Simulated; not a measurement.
MgS (rock salt, Fm-3m), r²SCAN (plane waves, PAW), all energies at zero smearing, with the estimated change up to a 700 eV cutoff added, with one set of potentials and settings (totals compare only within such a set). Cell of 2 atoms (1 S, 1 Mg): -2835.578 eV.

| element | reference phase | E (eV/atom) |
|---|---|---|
| S | P2/c, 32 atoms in the cell | -905.8156 |
| Mg | P6_3/mmc, 2 atoms in the cell | -1926.4086 |

Formation energy per atom, worked out: (-2835.578 − 1×(-905.8156) − 1×(-1926.4086))/2 = -1.677 eV/atom (-162 kJ per mol of atoms), at 0 K, without zero-point energy or fitted corrections.

Measured, for comparison: ΔH_f (eV/atom) -1.79 [room temperature; 298 K; as given in Yubo Zhang, Daniil A. Kitchaev, Julia Yang et al., npj Computational Materials (2018), doi:10.1038/s41524-018-0065-z] against -1.68. The calculation is for a static lattice.

The r²SCAN relaxation kept the symmetry of its start. The references are the lowest solids computed at this level, not always the standard phases.

Potentials: the later of the program's two PAW sets.
